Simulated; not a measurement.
### Question
Cu3Au (Cu3Au type, space group No. 221) is relaxed with plane-wave PAW PBE. What lattice parameters of the conventional cell result?

### Answer
a = 3.781 Å.

Measured, for comparison: a (Å) 3.750 [temperature not stated; as given in Niraj K. Nepal, Santosh Adhikari, Jefferson E. Bates et al., Physical review. B. (2019), arXiv:1905.09348] against 3.781. The calculation is for a static lattice.

Space group Pm-3m (Cu3Au type). Symmetry was held in the PBE relaxation; of distortions, only those at the zone centre were tested. No spin polarisation was allowed. Spin–orbit coupling is left out wherever it is not named.

Potentials: the later of the program's two PAW sets.
